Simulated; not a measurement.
# AlBH₂ (singlet): wB97M-V, B2PLYP, RKS PBE0 over a scan of the scale of all distances, 6-31G

How well do these functionals follow the top wave-function level for AlBH₂ (singlet) over a scan of the scale of all distances?

The runs use an electronic-structure code, Gaussian basis; 6-31G, all electrons in the functionals, frozen cores in the correlation of double hybrids and RPA.

To be run: wB97M-V, B2PLYP, RKS PBE0, at 0.897; 1.000; 1.139; 1.319; 1.519; 1.762; 2.020; 2.396.

10 further runs of the same task are left out: 8 that didn't finish, 2 set aside as unsound or not needed.

### 1 The system

The geometry derives from a PBE0/def2-TZVP stationary point (not a proven minimum). All distances are scaled together.

4 atoms, charge 0, spin multiplicity 1.

Atoms are counted from 1 here; the program's logs count them from 0.

Bond lengths: B1–Al2 2.055 Å, B1–H3 1.197 Å, Al2–H4 1.595 Å. Angles: Al2–B1–H3 139.8°, B1–Al2–H4 128.5°.

No dispersion term is added; wB97M-V holds VV10 nonlocal correlation.

The geometry shown and the zero of energy belong to the point 1.000. The yardstick, FCI, and other wave-function levels (R restricted, U unrestricted, valence and pair active spaces) come from earlier runs.

### 2 wB97M-V, 0.897

in.yaml reads:

```yaml
crystal:
  periodic: [false, false, false]
  atoms:
    - {symbol: B, position_ang: [0.000000, -0.212212, 1.280348]}
    - {symbol: Al, position_ang: [0.000000, 0.104353, -0.535537]}
    - {symbol: H, position_ang: [0.000000, 0.329001, 2.207855]}
    - {symbol: H, position_ang: [0.000000, -0.846275, -1.604880]}
basis:
  gaussian: {orbitals: 6-31G}
magnetization: {spin_polarized: true, initial_magnetization: 0}
hamiltonian: {xc: {name: wB97M-V}}
output: {forces: true, orbitals: {seedname: orbitals}}
```

Started as:

```sh
$ dft run in.yaml --threads 1 --pin off --events-out ev --progress --plain --max-ram 2393MiB
```

The program printed, cut to the lines that bear on the results:

```text
Functional definition: wB97M-V
  name "wB97M-V"
  cite "Mardirossian & Head-Gordon, J. Chem. Phys. 144, 214110 (2016) doi:10.1063/1.4952647"
  cite "Becke, J. Chem. Phys. 107, 8554 (1997) doi:10.1063/1.475007"
  cite "Vydrov & Van Voorhis, J. Chem. Phys. 133, 244103 (2010) doi:10.1063/1.3521275"
  # Of w^i u^j: cxij and so on, Table III.
[...]
  gx(w, u) = 1 - cx + cx01*u + cx10*w
  gss(w, u) = css00 + css04*u^4 + css10*w + css20*w^2 + css43*w^4*u^3
  gos(w, u) = cos00 + cos10*w + (cos20 + cos21*u)*w^2 + (cos60 + cos61*u)*w^6
[...]
      + integral(e_c_pw_mod_opposite_spin*gos(b97_w_opposite, b97_u_opposite)) + vv10(b, c)
328 factors; integrals over basis functions are off by at most 1.9e-4 eV
134 factors; integrals over basis functions are off by at most 4.0e-6 eV
[...]
mean field -7298.81902572 eV, -268.2266518779 hartree, gradient 3.9e-6 eV, S^2 0.773780; 9 other end points of the search recorded, 0 dependent functions left out
[...]
reference -7298.81906574 eV, -268.2266533488 hartree; 10, 10 occupied and 16, 16 virtual orbitals, 328 factors
Total energy: -7298.81906574 eV, -268.2266533488 hartree
Atom 0 at     0.000000    -0.212212     1.280348 Å, force    -0.000001    -1.222931    -0.305010 eV/Å
Atom 1 at     0.000000     0.104353    -0.535537 Å, force     0.000001     1.499169    -0.768278 eV/Å
Atom 2 at     0.000000     0.329001     2.207855 Å, force     0.000001     1.414601     3.736935 eV/Å
Atom 3 at     0.000000    -0.846275    -1.604880 Å, force    -0.000000    -1.690839    -2.663648 eV/Å
Dipole moment:     0.000000     0.133469    -0.081234 e Å
```

Wall time 17 s (1 thread of Arm Neoverse V1, shared host).

From the report: ⟨S²⟩ of the determinant 0.774 (pure singlet: 0.00). The determinant is far from a pure spin state, so its energy mixes those of several spin states (harmless only where they are near-degenerate, as at dissociation).

### 3 wB97M-V, 1.000

in.yaml reads:

```yaml
crystal:
  periodic: [false, false, false]
  atoms:
    - {symbol: B, position_ang: [0.000000, -0.236580, 1.427367]}
    - {symbol: Al, position_ang: [0.000000, 0.116336, -0.597031]}
    - {symbol: H, position_ang: [0.000000, 0.366780, 2.461377]}
    - {symbol: H, position_ang: [0.000000, -0.943450, -1.789164]}
basis:
  gaussian: {orbitals: 6-31G}
magnetization: {spin_polarized: true, initial_magnetization: 0}
hamiltonian: {xc: {name: wB97M-V}}
output: {orbitals: {seedname: orbitals}}
```

Launched as before.

The program printed, cut to the lines that bear on the results:

```text
Functional definition: wB97M-V
  name "wB97M-V"
  cite "Mardirossian & Head-Gordon, J. Chem. Phys. 144, 214110 (2016) doi:10.1063/1.4952647"
  cite "Becke, J. Chem. Phys. 107, 8554 (1997) doi:10.1063/1.475007"
  cite "Vydrov & Van Voorhis, J. Chem. Phys. 133, 244103 (2010) doi:10.1063/1.3521275"
  # Of w^i u^j: cxij and so on, Table III.
[...]
  gx(w, u) = 1 - cx + cx01*u + cx10*w
[...]
328 factors; integrals over basis functions are off by at most 2.5e-4 eV
134 factors; integrals over basis functions are off by at most 5.3e-6 eV
[...]
mean field -7299.54147902 eV, -268.2532015469 hartree, gradient 5.5e-6 eV, S^2 0.522946; 9 other end points of the search recorded, 0 dependent functions left out
reference -7299.54151955 eV, -268.2532030366 hartree; 10, 10 occupied and 16, 16 virtual orbitals, 328 factors
Total energy: -7299.54151955 eV, -268.2532030366 hartree
```

It took 21 s on 1 thread of Arm Neoverse V1, shared host.

From the report: ⟨S²⟩ of the determinant 0.523 (pure singlet: 0.00). The determinant is far from a pure spin state, so its energy mixes those of several spin states (harmless only where they are near-degenerate, as at dissociation).

### 4 wB97M-V, 1.139

in.yaml reads:

```yaml
crystal:
  periodic: [false, false, false]
  atoms:
    - {symbol: B, position_ang: [0.000000, -0.269465, 1.625771]}
    - {symbol: Al, position_ang: [0.000000, 0.132506, -0.680018]}
    - {symbol: H, position_ang: [0.000000, 0.417762, 2.803508]}
    - {symbol: H, position_ang: [0.000000, -1.074590, -2.037858]}
basis:
  gaussian: {orbitals: 6-31G}
magnetization: {spin_polarized: true, initial_magnetization: 0}
hamiltonian: {xc: {name: wB97M-V}}
output: {forces: true, orbitals: {seedname: orbitals}}
```

Same command.

The program printed:

```text
Functional definition: wB97M-V
  name "wB97M-V"
  cite "Mardirossian & Head-Gordon, J. Chem. Phys. 144, 214110 (2016) doi:10.1063/1.4952647"
  cite "Becke, J. Chem. Phys. 107, 8554 (1997) doi:10.1063/1.475007"
  cite "Vydrov & Van Voorhis, J. Chem. Phys. 133, 244103 (2010) doi:10.1063/1.3521275"
  # Of w^i u^j: cxij and so on, Table III.
  parameter omega = 0.3/bohr
  parameter cx = 0.15
  parameter cx01 = 1.007
  parameter cx10 = 0.259
  parameter css00 = 0.443
  parameter css04 = -1.437
  parameter css10 = -4.535
  parameter css20 = -3.390
  parameter css43 = 4.278
  parameter cos00 = 1.000
  parameter cos10 = 1.358
  parameter cos20 = 2.924
  parameter cos21 = -8.812
  parameter cos60 = -1.390
  parameter cos61 = 9.142
  parameter b = 6.0
  parameter c = 0.01
  gx(w, u) = 1 - cx + cx01*u + cx10*w
  gss(w, u) = css00 + css04*u^4 + css10*w + css20*w^2 + css43*w^4*u^3
  gos(w, u) = cos00 + cos10*w + (cos20 + cos21*u)*w^2 + (cos60 + cos61*u)*w^6
  exchange = spin_sum(e_x_unif_sr(omega)*gx(b97_w, b97_u_x)) + cx*exact_x_sr(omega) + exact_x_lr(omega)
  correlation = spin_sum(e_c_pw_mod_same_spin*gss(b97_w, b97_u_same))
      + integral(e_c_pw_mod_opposite_spin*gos(b97_w_opposite, b97_u_opposite)) + vv10(b, c)
328 factors; integrals over basis functions are off by at most 3.1e-4 eV
134 factors; integrals over basis functions are off by at most 7.6e-6 eV
mean field evaluation 1: about -7298.2824 eV, gradient 5.9e0 eV
mean field evaluation 2: about -7298.7053 eV, gradient 2.9e0 eV
mean field evaluation 4: about -7298.8106 eV, gradient 4.3e-1 eV
mean field evaluation 8: about -7298.8285 eV, gradient 4.2e-2 eV
mean field evaluation 16: about -7298.8286 eV, gradient 7.6e-5 eV
mean field evaluation 32: about -7298.7758 eV, gradient 5.3e-1 eV
mean field -7298.83731546 eV, -268.2273240136 hartree, gradient 3.5e-7 eV, S^2 0.179047; 5 other end points of the search recorded, 0 dependent functions left out
the calculation of the forces begins
reference -7298.83735680 eV, -268.2273255327 hartree; 10, 10 occupied and 16, 16 virtual orbitals, 328 factors
Total energy: -7298.83735680 eV, -268.2273255327 hartree
Atom 0 at     0.000000    -0.269465     1.625771 Å, force    -0.000000     0.822955     0.893100 eV/Å
Atom 1 at     0.000000     0.132506    -0.680018 Å, force     0.000000    -0.625144     0.062107 eV/Å
Atom 2 at     0.000000     0.417762     2.803508 Å, force     0.000000    -0.976056    -2.246998 eV/Å
Atom 3 at     0.000000    -1.074590    -2.037858 Å, force    -0.000000     0.778245     1.291791 eV/Å
Dipole moment:     0.000000     0.058750     0.157201 e Å
```

Wall time 13 s (1 thread of Arm Neoverse V1, shared host).

From the report: ⟨S²⟩ of the determinant 0.179 (pure singlet: 0.00).

From 1.000: +67.9 kJ/mol.

### 5 wB97M-V, 1.319

in.yaml reads:

```yaml
crystal:
  periodic: [false, false, false]
  atoms:
    - {symbol: B, position_ang: [0.000000, -0.312049, 1.882697]}
    - {symbol: Al, position_ang: [0.000000, 0.153447, -0.787484]}
    - {symbol: H, position_ang: [0.000000, 0.483783, 3.246556]}
    - {symbol: H, position_ang: [0.000000, -1.244411, -2.359907]}
basis:
  gaussian: {orbitals: 6-31G}
magnetization: {spin_polarized: true, initial_magnetization: 0}
hamiltonian: {xc: {name: wB97M-V}}
output: {forces: true, orbitals: {seedname: orbitals}}
```

Launched as before.

The program printed:

```text
Functional definition: wB97M-V
  name "wB97M-V"
  cite "Mardirossian & Head-Gordon, J. Chem. Phys. 144, 214110 (2016) doi:10.1063/1.4952647"
  cite "Becke, J. Chem. Phys. 107, 8554 (1997) doi:10.1063/1.475007"
  cite "Vydrov & Van Voorhis, J. Chem. Phys. 133, 244103 (2010) doi:10.1063/1.3521275"
  # Of w^i u^j: cxij and so on, Table III.
  parameter omega = 0.3/bohr
  parameter cx = 0.15
  parameter cx01 = 1.007
  parameter cx10 = 0.259
  parameter css00 = 0.443
  parameter css04 = -1.437
  parameter css10 = -4.535
  parameter css20 = -3.390
  parameter css43 = 4.278
  parameter cos00 = 1.000
  parameter cos10 = 1.358
  parameter cos20 = 2.924
  parameter cos21 = -8.812
  parameter cos60 = -1.390
  parameter cos61 = 9.142
  parameter b = 6.0
  parameter c = 0.01
  gx(w, u) = 1 - cx + cx01*u + cx10*w
  gss(w, u) = css00 + css04*u^4 + css10*w + css20*w^2 + css43*w^4*u^3
  gos(w, u) = cos00 + cos10*w + (cos20 + cos21*u)*w^2 + (cos60 + cos61*u)*w^6
  exchange = spin_sum(e_x_unif_sr(omega)*gx(b97_w, b97_u_x)) + cx*exact_x_sr(omega) + exact_x_lr(omega)
  correlation = spin_sum(e_c_pw_mod_same_spin*gss(b97_w, b97_u_same))
      + integral(e_c_pw_mod_opposite_spin*gos(b97_w_opposite, b97_u_opposite)) + vv10(b, c)
328 factors; integrals over basis functions are off by at most 3.0e-4 eV
134 factors; integrals over basis functions are off by at most 9.1e-6 eV
mean field evaluation 1: about -7296.2365 eV, gradient 8.7e0 eV
mean field evaluation 2: about -7297.0539 eV, gradient 4.9e0 eV
mean field evaluation 4: about -7297.3044 eV, gradient 6.3e-1 eV
mean field evaluation 8: about -7297.3214 eV, gradient 8.2e-2 eV
mean field evaluation 16: about -7297.3218 eV, gradient 1.7e-4 eV
mean field evaluation 32: about -7297.3085 eV, gradient 4.0e-1 eV
mean field -7297.32181469 eV, -268.1716303875 hartree, gradient 2.7e-6 eV, S^2 0.000000; 2 other end points of the search recorded, 0 dependent functions left out
the calculation of the forces begins
reference -7297.32185729 eV, -268.1716319531 hartree; 10, 10 occupied and 16, 16 virtual orbitals, 328 factors
Total energy: -7297.32185729 eV, -268.1716319531 hartree
Atom 0 at     0.000000    -0.312049     1.882697 Å, force     0.000000     1.061580     2.072063 eV/Å
Atom 1 at     0.000000     0.153447    -0.787484 Å, force    -0.000000    -0.862301    -0.879077 eV/Å
Atom 2 at     0.000000     0.483783     3.246556 Å, force     0.000000    -1.300376    -2.803873 eV/Å
Atom 3 at     0.000000    -1.244411    -2.359907 Å, force     0.000000     1.101097     1.610887 eV/Å
Dipole moment:     0.000000     0.144303     0.343469 e Å
```

Wall time 8 s (1 thread of Arm Neoverse V1, shared host).

From the report: ⟨S²⟩ of the determinant 0.000 (pure singlet: 0.00).

From 1.000: +214.2 kJ/mol.

### 6 wB97M-V, 1.519

in.yaml reads:

```yaml
crystal:
  periodic: [false, false, false]
  atoms:
    - {symbol: B, position_ang: [0.000000, -0.359365, 2.168170]}
    - {symbol: Al, position_ang: [0.000000, 0.176714, -0.906890]}
    - {symbol: H, position_ang: [0.000000, 0.557138, 3.738832]}
    - {symbol: H, position_ang: [0.000000, -1.433101, -2.717740]}
basis:
  gaussian: {orbitals: 6-31G}
magnetization: {spin_polarized: true, initial_magnetization: 0}
hamiltonian: {xc: {name: wB97M-V}}
output: {orbitals: {seedname: orbitals}}
```

Same command.

The program printed:

```text
Functional definition: wB97M-V
  name "wB97M-V"
  cite "Mardirossian & Head-Gordon, J. Chem. Phys. 144, 214110 (2016) doi:10.1063/1.4952647"
  cite "Becke, J. Chem. Phys. 107, 8554 (1997) doi:10.1063/1.475007"
  cite "Vydrov & Van Voorhis, J. Chem. Phys. 133, 244103 (2010) doi:10.1063/1.3521275"
  # Of w^i u^j: cxij and so on, Table III.
  parameter omega = 0.3/bohr
  parameter cx = 0.15
  parameter cx01 = 1.007
  parameter cx10 = 0.259
  parameter css00 = 0.443
  parameter css04 = -1.437
  parameter css10 = -4.535
  parameter css20 = -3.390
  parameter css43 = 4.278
  parameter cos00 = 1.000
  parameter cos10 = 1.358
  parameter cos20 = 2.924
  parameter cos21 = -8.812
  parameter cos60 = -1.390
  parameter cos61 = 9.142
  parameter b = 6.0
  parameter c = 0.01
  gx(w, u) = 1 - cx + cx01*u + cx10*w
  gss(w, u) = css00 + css04*u^4 + css10*w + css20*w^2 + css43*w^4*u^3
  gos(w, u) = cos00 + cos10*w + (cos20 + cos21*u)*w^2 + (cos60 + cos61*u)*w^6
  exchange = spin_sum(e_x_unif_sr(omega)*gx(b97_w, b97_u_x)) + cx*exact_x_sr(omega) + exact_x_lr(omega)
  correlation = spin_sum(e_c_pw_mod_same_spin*gss(b97_w, b97_u_same))
      + integral(e_c_pw_mod_opposite_spin*gos(b97_w_opposite, b97_u_opposite)) + vv10(b, c)
328 factors; integrals over basis functions are off by at most 2.6e-4 eV
134 factors; integrals over basis functions are off by at most 1.4e-5 eV
mean field evaluation 1: about -7293.7987 eV, gradient 1.1e1 eV
mean field evaluation 2: about -7295.1343 eV, gradient 7.2e0 eV
mean field evaluation 4: about -7295.7541 eV, gradient 5.8e-1 eV
mean field evaluation 8: about -7295.7653 eV, gradient 5.5e-2 eV
mean field evaluation 16: about -7295.7655 eV, gradient 2.5e-4 eV
mean field evaluation 32: about -7294.6451 eV, gradient 3.7e0 eV
mean field -7295.76547515 eV, -268.1144359642 hartree, gradient 3.5e-5 eV, S^2 0.000000; 3 other end points of the search recorded, 0 dependent functions left out
reference -7295.76551854 eV, -268.1144375590 hartree; 10, 10 occupied and 16, 16 virtual orbitals, 328 factors
Total energy: -7295.76551854 eV, -268.1144375590 hartree
```

Wall time 6 s (1 thread of Arm Neoverse V1, shared host).

From the report: ⟨S²⟩ of the determinant 0.000 (pure singlet: 0.00).

From 1.000: +364.3 kJ/mol.

### 7 wB97M-V, 1.762

in.yaml reads:

```yaml
crystal:
  periodic: [false, false, false]
  atoms:
    - {symbol: B, position_ang: [0.000000, -0.416854, 2.515021]}
    - {symbol: Al, position_ang: [0.000000, 0.204984, -1.051969]}
    - {symbol: H, position_ang: [0.000000, 0.646266, 4.336946]}
    - {symbol: H, position_ang: [0.000000, -1.662359, -3.152507]}
basis:
  gaussian: {orbitals: 6-31G}
magnetization: {spin_polarized: true, initial_magnetization: 0}
hamiltonian: {xc: {name: wB97M-V}}
output: {forces: true, orbitals: {seedname: orbitals}}
```

Same command.

The program printed:

```text
Functional definition: wB97M-V
  name "wB97M-V"
  cite "Mardirossian & Head-Gordon, J. Chem. Phys. 144, 214110 (2016) doi:10.1063/1.4952647"
  cite "Becke, J. Chem. Phys. 107, 8554 (1997) doi:10.1063/1.475007"
  cite "Vydrov & Van Voorhis, J. Chem. Phys. 133, 244103 (2010) doi:10.1063/1.3521275"
  # Of w^i u^j: cxij and so on, Table III.
  parameter omega = 0.3/bohr
  parameter cx = 0.15
  parameter cx01 = 1.007
  parameter cx10 = 0.259
  parameter css00 = 0.443
  parameter css04 = -1.437
  parameter css10 = -4.535
  parameter css20 = -3.390
  parameter css43 = 4.278
  parameter cos00 = 1.000
  parameter cos10 = 1.358
  parameter cos20 = 2.924
  parameter cos21 = -8.812
  parameter cos60 = -1.390
  parameter cos61 = 9.142
  parameter b = 6.0
  parameter c = 0.01
  gx(w, u) = 1 - cx + cx01*u + cx10*w
  gss(w, u) = css00 + css04*u^4 + css10*w + css20*w^2 + css43*w^4*u^3
  gos(w, u) = cos00 + cos10*w + (cos20 + cos21*u)*w^2 + (cos60 + cos61*u)*w^6
  exchange = spin_sum(e_x_unif_sr(omega)*gx(b97_w, b97_u_x)) + cx*exact_x_sr(omega) + exact_x_lr(omega)
  correlation = spin_sum(e_c_pw_mod_same_spin*gss(b97_w, b97_u_same))
      + integral(e_c_pw_mod_opposite_spin*gos(b97_w_opposite, b97_u_opposite)) + vv10(b, c)
328 factors; integrals over basis functions are off by at most 2.1e-4 eV
134 factors; integrals over basis functions are off by at most 2.0e-5 eV
mean field evaluation 1: about -7290.6107 eV, gradient 1.4e1 eV
mean field evaluation 2: about -7291.4532 eV, gradient 1.4e1 eV
mean field evaluation 4: about -7293.9925 eV, gradient 1.0e0 eV
mean field evaluation 8: about -7294.0211 eV, gradient 8.4e-2 eV
mean field evaluation 16: about -7294.0216 eV, gradient 3.0e-4 eV
mean field evaluation 32: about -7293.8377 eV, gradient 1.4e0 eV
mean field -7294.02163917 eV, -268.0503511739 hartree, gradient 1.0e-5 eV, S^2 0.000000; 3 other end points of the search recorded, 0 dependent functions left out
the calculation of the forces begins
reference -7294.02168368 eV, -268.0503528098 hartree; 10, 10 occupied and 16, 16 virtual orbitals, 328 factors
Total energy: -7294.02168368 eV, -268.0503528098 hartree
Atom 0 at     0.000000    -0.416854     2.515021 Å, force    -0.000000     1.494513     2.425136 eV/Å
Atom 1 at     0.000000     0.204984    -1.051969 Å, force     0.000000    -1.264857    -1.318774 eV/Å
Atom 2 at     0.000000     0.646266     4.336946 Å, force     0.000000    -1.487575    -2.549452 eV/Å
Atom 3 at     0.000000    -1.662359    -3.152507 Å, force     0.000000     1.257919     1.443090 eV/Å
Dipole moment:     0.000000     0.394643     0.455183 e Å
```

Wall time 8 s (1 thread of Arm Neoverse V1, shared host).

From the report: ⟨S²⟩ of the determinant 0.000 (pure singlet: 0.00).

From 1.000: +532.6 kJ/mol.

(Continued in part 2 of 3.)
